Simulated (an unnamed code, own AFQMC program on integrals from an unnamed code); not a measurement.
# AlNH (doublet): quantum Monte Carlo beside coupled cluster at distance Al1–N2 = 1.737 Å, cc-pVDZ, part 2 of 2

unnamed code, Gaussian basis, and an in-house AFQMC program on its integrals; all values are calculated; cc-pVDZ, frozen cores.

### 13 CCSD(T) on ROHF

File in.yaml:

```yaml
crystal:
  periodic: [false, false, false]
  atoms:
    - {symbol: Al, position_ang: [0.000000, 0.032676, 0.636525]}
    - {symbol: N, position_ang: [0.000000, -0.106661, -1.095305]}
    - {symbol: H, position_ang: [0.000000, 0.607486, -1.818390]}
basis:
  gaussian: {orbitals: cc-pVDZ}
magnetization: {spin_polarized: false, initial_magnetization: 1}
correlation: {method: ccsd_t, electrons: outside_noble_gas, hamiltonian_folder: ham}
```

On the command line:

```console
> dft run in.yaml --threads 1 --pin off --events-out ev --progress --plain --max-ram 1382MiB
```

Standard output (excerpt; [...] marks lines left out):

```text
Functional definition: HF
  name "HF"
  cite "Fock, Z. Phys. 61, 126 (1930) doi:10.1007/BF01340294"
  parent pbe
[...]
362 factors; integrals over basis functions are off by at most 1.2e-3 eV
[...]
mean field -8078.95821437 eV, -296.8962382635 hartree, gradient 9.1e-7 eV, S^2 0.750000; 13 other end points of the search recorded, 0 dependent functions left out
[...]
determinant -8078.95821437 eV, -296.8962382635 hartree, with singles and doubles -8084.66872455 eV, -297.1060956421 hartree
determinant -8078.80695628 eV, -296.8906796312 hartree, with singles and doubles -8084.80152732 eV, -297.1109760535 hartree
determinant -8073.71330519 eV, -296.7034914064 hartree, with singles and doubles -8080.80697343 eV, -296.9641789060 hartree
determinant -8078.95821437 eV, -296.8962382635 hartree, with singles and doubles -8084.66933426 eV, -297.1061180483 hartree
determinant -8078.80695628 eV, -296.8906796312 hartree, with singles and doubles -8084.83595573 eV, -297.1122412744 hartree
[...]
6 core orbitals not correlated: weight in the atoms' cores, before any rotation towards them, 1.000 or more for the frozen orbitals, at most 0.000 for the correlated occupied ones
reference -8078.80695628 eV, -296.8906796312 hartree; 5, 4 occupied and 26, 27 virtual orbitals, 362 factors
second order -5.01467496 eV of doubles, -0.07967322 eV of singles
cycle   1  -6.02899789 eV  change    1.6e-6 eV  update   2.6e-6
perturbative correction -0.20718499 eV, -0.0076139081 hartree
Total energy: -8085.04313916 eV, -297.1198551250 hartree
```

Run time: 3.8 s. Hardware: 1 thread of Arm Neoverse V2, shared host.

From the report: correlation -6.2362 eV; T1 0.095; largest double amplitude 0.09.

This run also writes the integrals to the folder ham.

### 14 CCSDT(Q) on ROHF

in.yaml, as its differences from that of step 13:

```diff
@@ -9,2 +9,2 @@
 magnetization: {spin_polarized: false, initial_magnetization: 1}
-correlation: {method: ccsd_t, electrons: outside_noble_gas, hamiltonian_folder: ham}
+correlation: {method: ccsdt_q, electrons: outside_noble_gas}
```

Launched as before.

Standard output (excerpt; [...] marks lines left out):

```text
Functional definition: HF
  name "HF"
  cite "Fock, Z. Phys. 61, 126 (1930) doi:10.1007/BF01340294"
  parent pbe
[...]
685 factors; integrals over basis functions are off by at most 1.2e-7 eV
[...]
mean field -8078.95829388 eV, -296.8962411855 hartree, gradient 9.0e-7 eV, S^2 0.750000; 13 other end points of the search recorded, 0 dependent functions left out
[...]
determinant -8078.95829388 eV, -296.8962411855 hartree, with singles and doubles -8084.66881078 eV, -297.1060988110 hartree
determinant -8078.80703512 eV, -296.8906825288 hartree, with singles and doubles -8084.80161037 eV, -297.1109791058 hartree
determinant -8073.71339973 eV, -296.7034948804 hartree, with singles and doubles -8080.80706254 eV, -296.9641821805 hartree
determinant -8078.95829388 eV, -296.8962411855 hartree, with singles and doubles -8084.66942018 eV, -297.1061212058 hartree
determinant -8078.80703512 eV, -296.8906825288 hartree, with singles and doubles -8084.83603878 eV, -297.1122443265 hartree
[...]
6 core orbitals not correlated: weight in the atoms' cores, before any rotation towards them, 1.000 or more for the frozen orbitals, at most 0.000 for the correlated occupied ones
reference -8078.80703512 eV, -296.8906825288 hartree; 5, 4 occupied and 26, 27 virtual orbitals, 685 factors
second order -5.01469729 eV of doubles, -0.07967315 eV of singles
cycle   1  -5.54865709 eV  change   -4.5e-1 eV  update   1.0e-1
[...]
cycle  24  -6.30060420 eV  change   -7.8e-7 eV  update   9.6e-7
perturbative correction -0.03208451 eV, -0.0011790838 hartree
Total energy: -8085.13972383 eV, -297.1234045462 hartree
```

It took 15 s on 1 thread of Arm Neoverse V2, shared host; peak memory 0.25 GiB.

From the report: correlation -6.3327 eV; T1 0.113; largest double amplitude 0.12.

### 15 Phaseless AFQMC, single-determinant trial on ROHF

It reads the integrals that the CCSD(T) run on this determinant wrote.

On the command line:

```console
> afqmc ham --method phaseless --trial hf --walkers 120 --populations 1 --least-time 40 --time-step 0.005 --steps-per-block 20 --equilibration-blocks 112 --max-blocks 600 --target-error 0.00108 --factor-cut 1e-05 --start spin_pure --seed 3543 --taylor-order 6
```

Standard output:

```text
orbitals 31  electrons 5 4  factors 227 of 362
reference energy -296.89067963 Eh
CCSD correlation -0.22156144 Eh in 17 cycles, weight of the determinant in the CISD state 0.7440
energy of the start -296.890681 Eh
 block  time / (1/Eh)  mean weight  energy / Eh
     1     0.100  0.9995  -296.936796
     2     0.200  1.0014  -296.971482
     3     0.300  1.0020  -296.997991
     4     0.400  1.0023  -297.024841
     5     0.500  1.0029  -297.040047
     6     0.600  1.0000  -297.056776
     7     0.700  1.0002  -297.058345
     8     0.800  1.0012  -297.047076
     9     0.900  0.9998  -297.059112
    10     1.000  0.9998  -297.067617
    18     1.800  1.0013  -297.110210
    35     3.500  1.0003  -297.138851
    52     5.200  1.0001  -297.109196
    69     6.900  1.0006  -297.094307
    86     8.600  1.0014  -297.107078
   103    10.300  1.0011  -297.131045
   120    12.000  1.0012  -297.106959
   137    13.700  0.9973  -297.089653
   154    15.400  0.9993  -297.142162
   171    17.100  1.0001  -297.107895
   188    18.800  0.9984  -297.100467
   205    20.500  0.9983  -297.110116
   222    22.200  0.9993  -297.129166
   239    23.900  1.0000  -297.146363
   256    25.600  1.0008  -297.150826
   273    27.300  1.0007  -297.100536
   290    29.000  0.9998  -297.116848
   307    30.700  1.0000  -297.099775
   324    32.400  1.0006  -297.103131
   341    34.100  1.0006  -297.086288
   358    35.800  0.9998  -297.116322
   375    37.500  1.0004  -297.100056
   392    39.200  0.9995  -297.120663
   409    40.900  1.0016  -297.107373
   426    42.600  0.9999  -297.117774
   443    44.300  0.9985  -297.107320
   460    46.000  1.0006  -297.141675
   477    47.700  0.9999  -297.121984
   494    49.400  1.0015  -297.119521
   511    51.100  0.9984  -297.095234
   528    52.800  0.9992  -297.138273
   545    54.500  1.0007  -297.117816
   562    56.200  0.9989  -297.094154
   579    57.900  1.0002  -297.101050
   596    59.600  1.0013  -297.095250
   613    61.300  1.0012  -297.099772
   630    63.000  1.0014  -297.146626
   647    64.700  1.0028  -297.140649
   664    66.400  0.9989  -297.140504
   681    68.100  1.0004  -297.090139
   698    69.800  0.9992  -297.122264
blocks merged  error / Eh  count
     1  0.000801  600
     2  0.001043  300
     4  0.001333  150
     8  0.001684  75
    16  0.001902  37
    32  0.002295  18
    64  0.001830  9
energy -297.117890 +/- 0.002295 Eh
```

Energy -8084.9897 ± 0.0624 eV. Caveats: constraint bias not in the error; error above the target.

### 16 All levels side by side

On the UHF determinant, counted from CCSDT(Q) (a yardstick, not exact):

| level | energy (eV) | from CCSDT(Q) (kcal/mol) | statistical error (kcal/mol) |
| --- | --- | --- | --- |
| HF | -8079.0483 | +140.50 |  |
| MP2 | -8083.9079 | +28.44 |  |
| CCSD | -8084.8365 | +7.02 |  |
| CCSD(T) | -8085.0423 | +2.28 |  |
| CCSDT(Q) | -8085.1410 | 0.00 |  |
| Phaseless AFQMC, CISD trial, step 0.005, 60 walkers | -8085.0668 | +1.71 | 0.37 |
| Phaseless AFQMC, single-determinant trial, step 0.005, 120 walkers | -8085.0810 | +1.38 | 1.33 |

On the ROHF determinant, counted from CCSDT(Q) (a yardstick, not exact):

| level | energy (eV) | from CCSDT(Q) (kcal/mol) | statistical error (kcal/mol) |
| --- | --- | --- | --- |
| HF | -8078.8070 | +146.04 |  |
| MP2 | -8083.9013 | +28.56 |  |
| CCSD | -8084.8360 | +7.01 |  |
| CCSD(T) | -8085.0431 | +2.23 |  |
| CCSDT(Q) | -8085.1397 | 0.00 |  |
| Phaseless AFQMC, single-determinant trial, step 0.005, 120 walkers | -8084.9897 | +3.46 | 1.44 |

The functionals' totals stand on their own zeros and serve differences with other points: PBE -8095.690 eV; r2SCAN -8099.540 eV; PBE0 -8096.189 eV; B3LYP -8101.706 eV; wB97M-V -8100.131 eV; B2PLYP -8096.355 eV.

### 17 Results

This closing draws on all 2 parts.

| quantity | value |
| --- | --- |
| CCSD(T) on UHF from CCSDT(Q) | +2.28 kcal/mol |
| Phaseless AFQMC, CISD trial on UHF from CCSDT(Q) | +1.71 ± 0.37 kcal/mol |
| Phaseless AFQMC, single-determinant trial on UHF from CCSDT(Q) | +1.38 ± 1.33 kcal/mol |
| CCSD(T) on ROHF from CCSDT(Q) | +2.23 kcal/mol |
| Phaseless AFQMC, single-determinant trial on ROHF from CCSDT(Q) | +3.46 ± 1.44 kcal/mol |

On UHF the phaseless walk with the CISD trial lies +1.71 kcal/mol from CCSDT(Q), 5 times its error bar. Error bars are statistical and leave out the constraint, the time step and what remains of the start.
